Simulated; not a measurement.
# H₂S (triplet): B2PLYP, RPA-PBE over a scan of the distance H1–H2 along a hydrogen transfer, cc-pVDZ

How well do these functionals follow the top wave-function level for H₂S (triplet) over a scan of the distance H1–H2 along a hydrogen transfer?

Program: an electronic-structure code, Gaussian basis. Level of theory: cc-pVDZ, all electrons in the functionals, frozen cores in the correlation of double hybrids and RPA. These are calculated values, not measurements.

To be run: B2PLYP, RPA-PBE, at 0.693 Å; 0.745 Å; 0.783 Å; 0.821 Å; 0.859 Å; 0.898 Å; 0.936 Å; 0.974 Å; 1.012 Å.

## (1) The system

The geometry derives from fragments relaxed apart (PBE0/def2-TZVP) and kept rigid, so it is no stationary point. A hydrogen atom is moved between rigid fragments.

3 atoms, charge 0, spin multiplicity 3.

Atoms are counted from 1 here; the program's logs count them from 0.

Bond lengths: H1–H2 0.745 Å, H2–S3 1.647 Å. Angles: H1–H2–S3 180.0°.

Coordinates:

```xyz
3

H     0.00000    0.00000   -1.04567
H     0.00000    0.00000   -0.30067
S     0.00000    0.00000    1.34633
```

No dispersion term is added.

The geometry shown and the zero of energy belong to the point 0.745 Å. The yardstick, FCI, and other wave-function levels (R restricted, U unrestricted, valence and pair active spaces) come from earlier runs.

## (2) B2PLYP, 0.693 Å

Input file in.yaml:

```yaml
crystal:
  periodic: [false, false, false]
  atoms:
    - {symbol: H, position_ang: [0.000000, 0.000000, -1.028333]}
    - {symbol: H, position_ang: [0.000000, 0.000000, -0.335333]}
    - {symbol: S, position_ang: [0.000000, 0.000000, 1.363667]}
basis:
  gaussian: {orbitals: cc-pVDZ}
magnetization: {spin_polarized: true, initial_magnetization: 2}
hamiltonian: {xc: {name: B2PLYP}}
correlation: {electrons: outside_noble_gas}
```

Run with:

```bash
dft run in.yaml --threads 1 --pin off --events-out ev --progress --plain --max-ram 4096MiB --backend cpu
```

Log:

```text
Functional definition: B2PLYP
  name "B2PLYP"
  cite "Grimme, J. Chem. Phys. 124, 034108 (2006) doi:10.1063/1.2148954"
  cite "Becke, Phys. Rev. A 38, 3098 (1988) doi:10.1103/PhysRevA.38.3098"
  cite "Lee, Yang & Parr, Phys. Rev. B 37, 785 (1988) doi:10.1103/PhysRevB.37.785"
  parameter a = 0.53
  parameter c = 0.27
  exchange = (1 - a)*b88_x + a*exact_x
  correlation = (1 - c)*lyp_c + c*(mp2_os + mp2_ss)
278 factors; integrals over basis functions are off by at most 1.3e-3 eV
mean field evaluation 1: about -10859.1119 eV, gradient 3.9e0 eV
mean field evaluation 2: about -10859.1131 eV, gradient 3.9e0 eV
mean field evaluation 4: about -10859.2624 eV, gradient 3.0e-1 eV
mean field evaluation 8: about -10859.2632 eV, gradient 4.5e-3 eV
mean field evaluation 16: about -10859.2632 eV, gradient 5.1e-6 eV
mean field -10859.26323290 eV, -399.0705631362 hartree, gradient 5.1e-6 eV, S^2 2.007891; 2 other end points of the search recorded, 0 dependent functions left out
5 core orbitals not correlated: weight in the atoms' cores, before any rotation towards them, 1.000 or more for the frozen orbitals, at most 0.000 for the correlated occupied ones
reference -10859.26333063 eV, -399.0705667277 hartree; 5, 3 occupied and 18, 20 virtual orbitals, 278 factors
second order -3.96864177 eV of doubles, -0.00000000 eV of singles
Total energy: -10860.33486391 eV, -399.1099448493 hartree
```

It took 1.5 s on 1 thread of AMD EPYC 7R13, shared host.

From the report: ⟨S²⟩ of the determinant 2.008 (pure triplet: 2.00).

## (3) B2PLYP, 0.745 Å

Input file in.yaml:

```yaml
crystal:
  periodic: [false, false, false]
  atoms:
    - {symbol: H, position_ang: [0.000000, 0.000000, -1.045667]}
    - {symbol: H, position_ang: [0.000000, 0.000000, -0.300667]}
    - {symbol: S, position_ang: [0.000000, 0.000000, 1.346333]}
basis:
  gaussian: {orbitals: cc-pVDZ}
magnetization: {spin_polarized: true, initial_magnetization: 2}
hamiltonian: {xc: {name: B2PLYP}}
correlation: {electrons: outside_noble_gas}
```

Launched as before.

Log, cut to the lines that bear on the results:

```text
Functional definition: B2PLYP
  name "B2PLYP"
  cite "Grimme, J. Chem. Phys. 124, 034108 (2006) doi:10.1063/1.2148954"
  cite "Becke, Phys. Rev. A 38, 3098 (1988) doi:10.1103/PhysRevA.38.3098"
  cite "Lee, Yang & Parr, Phys. Rev. B 37, 785 (1988) doi:10.1103/PhysRevB.37.785"
[...]
278 factors; integrals over basis functions are off by at most 1.3e-3 eV
[...]
mean field -10859.31812628 eV, -399.0725804307 hartree, gradient 6.3e-6 eV, S^2 2.010014; 2 other end points of the search recorded, 0 dependent functions left out
5 core orbitals not correlated: weight in the atoms' cores, before any rotation towards them, 1.000 or more for the frozen orbitals, at most 0.000 for the correlated occupied ones
reference -10859.31822515 eV, -399.0725840639 hartree; 5, 3 occupied and 18, 20 virtual orbitals, 278 factors
second order -4.02783574 eV of doubles, -0.00000000 eV of singles
Total energy: -10860.40574080 eV, -399.1125495268 hartree
```

Wall time 1.2 s (1 thread of AMD EPYC 7R13, shared host).

From the report: ⟨S²⟩ of the determinant 2.010 (pure triplet: 2.00).

## (4) B2PLYP, 0.783 Å

Input file in.yaml:

```yaml
crystal:
  periodic: [false, false, false]
  atoms:
    - {symbol: H, position_ang: [0.000000, 0.000000, -1.058333]}
    - {symbol: H, position_ang: [0.000000, 0.000000, -0.275333]}
    - {symbol: S, position_ang: [0.000000, 0.000000, 1.333667]}
basis:
  gaussian: {orbitals: cc-pVDZ}
magnetization: {spin_polarized: true, initial_magnetization: 2}
hamiltonian: {xc: {name: B2PLYP}}
correlation: {electrons: outside_noble_gas}
```

Same command.

Log, cut to the lines that bear on the results:

```text
Functional definition: B2PLYP
  name "B2PLYP"
  cite "Grimme, J. Chem. Phys. 124, 034108 (2006) doi:10.1063/1.2148954"
  cite "Becke, Phys. Rev. A 38, 3098 (1988) doi:10.1103/PhysRevA.38.3098"
  cite "Lee, Yang & Parr, Phys. Rev. B 37, 785 (1988) doi:10.1103/PhysRevB.37.785"
[...]
278 factors; integrals over basis functions are off by at most 1.2e-3 eV
[...]
mean field -10859.30369938 eV, -399.0720502518 hartree, gradient 6.7e-6 eV, S^2 2.011904; 2 other end points of the search recorded, 0 dependent functions left out
5 core orbitals not correlated: weight in the atoms' cores, before any rotation towards them, 1.000 or more for the frozen orbitals, at most 0.000 for the correlated occupied ones
reference -10859.30379948 eV, -399.0720539304 hartree; 5, 3 occupied and 18, 20 virtual orbitals, 278 factors
second order -4.06784546 eV of doubles, -0.00000000 eV of singles
Total energy: -10860.40211775 eV, -399.1124163825 hartree
```

Wall time 0.64 s (1 thread of AMD EPYC 7R13, shared host).

From the report: ⟨S²⟩ of the determinant 2.012 (pure triplet: 2.00).

From 0.745 Å: +0.004 eV.

## (5) B2PLYP, 0.821 Å

Input file in.yaml:

```yaml
crystal:
  periodic: [false, false, false]
  atoms:
    - {symbol: H, position_ang: [0.000000, 0.000000, -1.071000]}
    - {symbol: H, position_ang: [0.000000, 0.000000, -0.250000]}
    - {symbol: S, position_ang: [0.000000, 0.000000, 1.321000]}
basis:
  gaussian: {orbitals: cc-pVDZ}
magnetization: {spin_polarized: true, initial_magnetization: 2}
hamiltonian: {xc: {name: B2PLYP}}
correlation: {electrons: outside_noble_gas}
```

The command is unchanged.

Log, cut to the lines that bear on the results:

```text
Functional definition: B2PLYP
  name "B2PLYP"
  cite "Grimme, J. Chem. Phys. 124, 034108 (2006) doi:10.1063/1.2148954"
  cite "Becke, Phys. Rev. A 38, 3098 (1988) doi:10.1103/PhysRevA.38.3098"
  cite "Lee, Yang & Parr, Phys. Rev. B 37, 785 (1988) doi:10.1103/PhysRevB.37.785"
[...]
278 factors; integrals over basis functions are off by at most 1.1e-3 eV
[...]
mean field -10859.26040451 eV, -399.0704591948 hartree, gradient 6.8e-6 eV, S^2 2.013897; 2 other end points of the search recorded, 0 dependent functions left out
5 core orbitals not correlated: weight in the atoms' cores, before any rotation towards them, 1.000 or more for the frozen orbitals, at most 0.000 for the correlated occupied ones
reference -10859.26050617 eV, -399.0704629305 hartree; 5, 3 occupied and 18, 20 virtual orbitals, 278 factors
second order -4.10246252 eV of doubles, -0.00000000 eV of singles
Total energy: -10860.36817105 eV, -399.1111688640 hartree
```

Run time: 0.61 s. Hardware: 1 thread of AMD EPYC 7R13, shared host.

From the report: ⟨S²⟩ of the determinant 2.014 (pure triplet: 2.00).

From 0.745 Å: +0.038 eV.

## (6) B2PLYP, 0.859 Å

Input file in.yaml:

```yaml
crystal:
  periodic: [false, false, false]
  atoms:
    - {symbol: H, position_ang: [0.000000, 0.000000, -1.083667]}
    - {symbol: H, position_ang: [0.000000, 0.000000, -0.224667]}
    - {symbol: S, position_ang: [0.000000, 0.000000, 1.308333]}
basis:
  gaussian: {orbitals: cc-pVDZ}
magnetization: {spin_polarized: true, initial_magnetization: 2}
hamiltonian: {xc: {name: B2PLYP}}
correlation: {electrons: outside_noble_gas}
```

Launched as before.

Log, cut to the lines that bear on the results:

```text
Functional definition: B2PLYP
  name "B2PLYP"
  cite "Grimme, J. Chem. Phys. 124, 034108 (2006) doi:10.1063/1.2148954"
  cite "Becke, Phys. Rev. A 38, 3098 (1988) doi:10.1103/PhysRevA.38.3098"
  cite "Lee, Yang & Parr, Phys. Rev. B 37, 785 (1988) doi:10.1103/PhysRevB.37.785"
[...]
278 factors; integrals over basis functions are off by at most 1.3e-3 eV
[...]
mean field -10859.20025403 eV, -399.0682487052 hartree, gradient 9.5e-6 eV, S^2 2.015690; 2 other end points of the search recorded, 0 dependent functions left out
5 core orbitals not correlated: weight in the atoms' cores, before any rotation towards them, 1.000 or more for the frozen orbitals, at most 0.000 for the correlated occupied ones
reference -10859.20035748 eV, -399.0682525070 hartree; 5, 3 occupied and 18, 20 virtual orbitals, 278 factors
second order -4.12910182 eV of doubles, -0.00000000 eV of singles
Total energy: -10860.31521497 eV, -399.1092227641 hartree
```

It took 0.68 s on 1 thread of AMD EPYC 7R13, shared host.

From the report: ⟨S²⟩ of the determinant 2.016 (pure triplet: 2.00).

From 0.745 Å: +0.091 eV.

## (7) B2PLYP, 0.898 Å

Input file in.yaml:

```yaml
crystal:
  periodic: [false, false, false]
  atoms:
    - {symbol: H, position_ang: [0.000000, 0.000000, -1.096667]}
    - {symbol: H, position_ang: [0.000000, 0.000000, -0.198667]}
    - {symbol: S, position_ang: [0.000000, 0.000000, 1.295333]}
basis:
  gaussian: {orbitals: cc-pVDZ}
magnetization: {spin_polarized: true, initial_magnetization: 2}
hamiltonian: {xc: {name: B2PLYP}}
correlation: {electrons: outside_noble_gas}
```

The command is unchanged.

Log, cut to the lines that bear on the results:

```text
Functional definition: B2PLYP
  name "B2PLYP"
  cite "Grimme, J. Chem. Phys. 124, 034108 (2006) doi:10.1063/1.2148954"
  cite "Becke, Phys. Rev. A 38, 3098 (1988) doi:10.1103/PhysRevA.38.3098"
  cite "Lee, Yang & Parr, Phys. Rev. B 37, 785 (1988) doi:10.1103/PhysRevB.37.785"
[...]
278 factors; integrals over basis functions are off by at most 1.5e-3 eV
[...]
mean field -10859.13027804 eV, -399.0656771351 hartree, gradient 3.1e-6 eV, S^2 2.016941; 2 other end points of the search recorded, 0 dependent functions left out
5 core orbitals not correlated: weight in the atoms' cores, before any rotation towards them, 1.000 or more for the frozen orbitals, at most 0.000 for the correlated occupied ones
reference -10859.13038347 eV, -399.0656810095 hartree; 5, 3 occupied and 18, 20 virtual orbitals, 278 factors
second order -4.14571993 eV of doubles, -0.00000000 eV of singles
Total energy: -10860.24972785 eV, -399.1068161567 hartree
```

It took 0.76 s on 1 thread of AMD EPYC 7R13, shared host.

From the report: ⟨S²⟩ of the determinant 2.017 (pure triplet: 2.00).

From 0.745 Å: +0.156 eV.

## (8) B2PLYP, 0.936 Å

Input file in.yaml:

```yaml
crystal:
  periodic: [false, false, false]
  atoms:
    - {symbol: H, position_ang: [0.000000, 0.000000, -1.109333]}
    - {symbol: H, position_ang: [0.000000, 0.000000, -0.173333]}
    - {symbol: S, position_ang: [0.000000, 0.000000, 1.282667]}
basis:
  gaussian: {orbitals: cc-pVDZ}
magnetization: {spin_polarized: true, initial_magnetization: 2}
hamiltonian: {xc: {name: B2PLYP}}
correlation: {electrons: outside_noble_gas}
```

Launched as before.

Log, cut to the lines that bear on the results:

```text
Functional definition: B2PLYP
  name "B2PLYP"
  cite "Grimme, J. Chem. Phys. 124, 034108 (2006) doi:10.1063/1.2148954"
  cite "Becke, Phys. Rev. A 38, 3098 (1988) doi:10.1103/PhysRevA.38.3098"
  cite "Lee, Yang & Parr, Phys. Rev. B 37, 785 (1988) doi:10.1103/PhysRevB.37.785"
[...]
278 factors; integrals over basis functions are off by at most 1.3e-3 eV
[...]
mean field -10859.05951970 eV, -399.0630768140 hartree, gradient 2.5e-6 eV, S^2 2.017288; 0 other end points of the search recorded, 0 dependent functions left out
5 core orbitals not correlated: weight in the atoms' cores, before any rotation towards them, 1.000 or more for the frozen orbitals, at most 0.000 for the correlated occupied ones
reference -10859.05962702 eV, -399.0630807579 hartree; 5, 3 occupied and 18, 20 virtual orbitals, 278 factors
second order -4.14991064 eV of doubles, -0.00000000 eV of singles
Total energy: -10860.18010289 eV, -399.1042574867 hartree
```

Run time: 0.88 s. Hardware: 1 thread of AMD EPYC 7R13, shared host.

From the report: ⟨S²⟩ of the determinant 2.017 (pure triplet: 2.00).

From 0.745 Å: +0.226 eV.

## (9) B2PLYP, 0.974 Å

Input file in.yaml:

```yaml
crystal:
  periodic: [false, false, false]
  atoms:
    - {symbol: H, position_ang: [0.000000, 0.000000, -1.122000]}
    - {symbol: H, position_ang: [0.000000, 0.000000, -0.148000]}
    - {symbol: S, position_ang: [0.000000, 0.000000, 1.270000]}
basis:
  gaussian: {orbitals: cc-pVDZ}
magnetization: {spin_polarized: true, initial_magnetization: 2}
hamiltonian: {xc: {name: B2PLYP}}
correlation: {electrons: outside_noble_gas}
```

Launched as before.

Log, cut to the lines that bear on the results:

```text
Functional definition: B2PLYP
  name "B2PLYP"
  cite "Grimme, J. Chem. Phys. 124, 034108 (2006) doi:10.1063/1.2148954"
  cite "Becke, Phys. Rev. A 38, 3098 (1988) doi:10.1103/PhysRevA.38.3098"
  cite "Lee, Yang & Parr, Phys. Rev. B 37, 785 (1988) doi:10.1103/PhysRevB.37.785"
[...]
280 factors; integrals over basis functions are off by at most 1.2e-3 eV
[...]
mean field -10858.98774233 eV, -399.0604390443 hartree, gradient 2.1e-6 eV, S^2 2.016694; 0 other end points of the search recorded, 0 dependent functions left out
5 core orbitals not correlated: weight in the atoms' cores, before any rotation towards them, 1.000 or more for the frozen orbitals, at most 0.000 for the correlated occupied ones
reference -10858.98785136 eV, -399.0604430512 hartree; 5, 3 occupied and 18, 20 virtual orbitals, 280 factors
second order -4.14191719 eV of doubles, -0.00000000 eV of singles
Total energy: -10860.10616900 eV, -399.1015404665 hartree
```

It took 0.7 s on 1 thread of AMD EPYC 7R13, shared host.

From the report: ⟨S²⟩ of the determinant 2.017 (pure triplet: 2.00).

From 0.745 Å: +0.300 eV.

## (10) B2PLYP, 1.012 Å

Input file in.yaml:

```yaml
crystal:
  periodic: [false, false, false]
  atoms:
    - {symbol: H, position_ang: [0.000000, 0.000000, -1.134667]}
    - {symbol: H, position_ang: [0.000000, 0.000000, -0.122667]}
    - {symbol: S, position_ang: [0.000000, 0.000000, 1.257333]}
basis:
  gaussian: {orbitals: cc-pVDZ}
magnetization: {spin_polarized: true, initial_magnetization: 2}
hamiltonian: {xc: {name: B2PLYP}}
correlation: {electrons: outside_noble_gas}
```

Launched as before.

Log, cut to the lines that bear on the results:

```text
Functional definition: B2PLYP
  name "B2PLYP"
  cite "Grimme, J. Chem. Phys. 124, 034108 (2006) doi:10.1063/1.2148954"
  cite "Becke, Phys. Rev. A 38, 3098 (1988) doi:10.1103/PhysRevA.38.3098"
  cite "Lee, Yang & Parr, Phys. Rev. B 37, 785 (1988) doi:10.1103/PhysRevB.37.785"
[...]
280 factors; integrals over basis functions are off by at most 1.1e-3 eV
[...]
mean field -10858.91258802 eV, -399.0576771746 hartree, gradient 2.2e-6 eV, S^2 2.015330; 0 other end points of the search recorded, 0 dependent functions left out
5 core orbitals not correlated: weight in the atoms' cores, before any rotation towards them, 1.000 or more for the frozen orbitals, at most 0.000 for the correlated occupied ones
reference -10858.91269850 eV, -399.0576812346 hartree; 5, 3 occupied and 18, 20 virtual orbitals, 280 factors
second order -4.12272125 eV of doubles, -0.00000000 eV of singles
Total energy: -10860.02583324 eV, -399.0985881817 hartree
```

It took 1.1 s on 1 thread of AMD EPYC 7R13, shared host.

From the report: ⟨S²⟩ of the determinant 2.015 (pure triplet: 2.00).

From 0.745 Å: +0.380 eV.

## (11) RPA-PBE, 0.693 Å

Input file in.yaml:

```yaml
crystal:
  periodic: [false, false, false]
  atoms:
    - {symbol: H, position_ang: [0.000000, 0.000000, -1.028333]}
    - {symbol: H, position_ang: [0.000000, 0.000000, -0.335333]}
    - {symbol: S, position_ang: [0.000000, 0.000000, 1.363667]}
basis:
  gaussian: {orbitals: cc-pVDZ}
magnetization: {spin_polarized: true, initial_magnetization: 2}
hamiltonian: {xc: {name: PBE}}
correlation: {method: rpa, electrons: outside_noble_gas}
```

The command is unchanged.

Log, cut to the lines that bear on the results:

```text
Functional definition: PBE
  name "PBE"
  cite "Perdew, Burke & Ernzerhof, Phys. Rev. Lett. 77, 3865 (1996) doi:10.1103/PhysRevLett.77.3865"
  parent pbe
[...]
278 factors; integrals over basis functions are off by at most 1.3e-3 eV
[...]
mean field -10859.30224312 eV, -399.0719967352 hartree, gradient 5.0e-6 eV, S^2 2.003161; 11 other end points of the search recorded, 0 dependent functions left out
5 core orbitals not correlated: weight in the atoms' cores, before any rotation towards them, 1.000 or more for the frozen orbitals, at most 0.000 for the correlated occupied ones
reference -10845.78558121 eV, -398.5752685719 hartree; 5, 3 occupied and 18, 20 virtual orbitals, 278 factors
Total energy: -10852.30890210 eV, -398.8149961932 hartree
```

Wall time 1.6 s (1 thread of AMD EPYC 7R13, shared host).

From the report: ⟨S²⟩ of the determinant 2.003 (pure triplet: 2.00).

## (12) RPA-PBE, 0.745 Å

Input file in.yaml:

```yaml
crystal:
  periodic: [false, false, false]
  atoms:
    - {symbol: H, position_ang: [0.000000, 0.000000, -1.045667]}
    - {symbol: H, position_ang: [0.000000, 0.000000, -0.300667]}
    - {symbol: S, position_ang: [0.000000, 0.000000, 1.346333]}
basis:
  gaussian: {orbitals: cc-pVDZ}
magnetization: {spin_polarized: true, initial_magnetization: 2}
hamiltonian: {xc: {name: PBE}}
correlation: {method: rpa, electrons: outside_noble_gas}
```

The command is unchanged.

Log, cut to the lines that bear on the results:

```text
Functional definition: PBE
  name "PBE"
  cite "Perdew, Burke & Ernzerhof, Phys. Rev. Lett. 77, 3865 (1996) doi:10.1103/PhysRevLett.77.3865"
  parent pbe
[...]
278 factors; integrals over basis functions are off by at most 1.3e-3 eV
[...]
mean field -10859.42468853 eV, -399.0764965211 hartree, gradient 4.6e-6 eV, S^2 2.003673; 10 other end points of the search recorded, 0 dependent functions left out
5 core orbitals not correlated: weight in the atoms' cores, before any rotation towards them, 1.000 or more for the frozen orbitals, at most 0.000 for the correlated occupied ones
reference -10845.78645281 eV, -398.5753006026 hartree; 5, 3 occupied and 18, 20 virtual orbitals, 278 factors
Total energy: -10852.37505239 eV, -398.8174271714 hartree
```

Wall time 1.6 s (1 thread of AMD EPYC 7R13, shared host).

From the report: ⟨S²⟩ of the determinant 2.004 (pure triplet: 2.00).

## (13) RPA-PBE, 0.783 Å

Input file in.yaml:

```yaml
crystal:
  periodic: [false, false, false]
  atoms:
    - {symbol: H, position_ang: [0.000000, 0.000000, -1.058333]}
    - {symbol: H, position_ang: [0.000000, 0.000000, -0.275333]}
    - {symbol: S, position_ang: [0.000000, 0.000000, 1.333667]}
basis:
  gaussian: {orbitals: cc-pVDZ}
magnetization: {spin_polarized: true, initial_magnetization: 2}
hamiltonian: {xc: {name: PBE}}
correlation: {method: rpa, electrons: outside_noble_gas}
```

Same command.

Log, cut to the lines that bear on the results:

```text
Functional definition: PBE
  name "PBE"
  cite "Perdew, Burke & Ernzerhof, Phys. Rev. Lett. 77, 3865 (1996) doi:10.1103/PhysRevLett.77.3865"
  parent pbe
[...]
278 factors; integrals over basis functions are off by at most 1.2e-3 eV
[...]
mean field -10859.45600449 eV, -399.0776473614 hartree, gradient 8.0e-7 eV, S^2 2.004111; 10 other end points of the search recorded, 0 dependent functions left out
5 core orbitals not correlated: weight in the atoms' cores, before any rotation towards them, 1.000 or more for the frozen orbitals, at most 0.000 for the correlated occupied ones
reference -10845.73688660 eV, -398.5734790782 hartree; 5, 3 occupied and 18, 20 virtual orbitals, 278 factors
Total energy: -10852.36670242 eV, -398.8171203155 hartree
```

Wall time 1.5 s (1 thread of AMD EPYC 7R13, shared host).

From the report: ⟨S²⟩ of the determinant 2.004 (pure triplet: 2.00).

From 0.745 Å: +0.008 eV.

## (14) RPA-PBE, 0.821 Å

Input file in.yaml:

```yaml
crystal:
  periodic: [false, false, false]
  atoms:
    - {symbol: H, position_ang: [0.000000, 0.000000, -1.071000]}
    - {symbol: H, position_ang: [0.000000, 0.000000, -0.250000]}
    - {symbol: S, position_ang: [0.000000, 0.000000, 1.321000]}
basis:
  gaussian: {orbitals: cc-pVDZ}
magnetization: {spin_polarized: true, initial_magnetization: 2}
hamiltonian: {xc: {name: PBE}}
correlation: {method: rpa, electrons: outside_noble_gas}
```

Same command.

Log, cut to the lines that bear on the results:

```text
Functional definition: PBE
  name "PBE"
  cite "Perdew, Burke & Ernzerhof, Phys. Rev. Lett. 77, 3865 (1996) doi:10.1103/PhysRevLett.77.3865"
  parent pbe
[...]
278 factors; integrals over basis functions are off by at most 1.1e-3 eV
[...]
mean field -10859.45287036 eV, -399.0775321844 hartree, gradient 6.7e-7 eV, S^2 2.004569; 10 other end points of the search recorded, 0 dependent functions left out
5 core orbitals not correlated: weight in the atoms' cores, before any rotation towards them, 1.000 or more for the frozen orbitals, at most 0.000 for the correlated occupied ones
reference -10845.66412462 eV, -398.5708051247 hartree; 5, 3 occupied and 18, 20 virtual orbitals, 278 factors
Total energy: -10852.32678868 eV, -398.8156535127 hartree
```

Run time: 1.5 s. Hardware: 1 thread of AMD EPYC 7R13, shared host.

From the report: ⟨S²⟩ of the determinant 2.005 (pure triplet: 2.00).

From 0.745 Å: +0.048 eV.

(Part 1 of 2 ends here.)
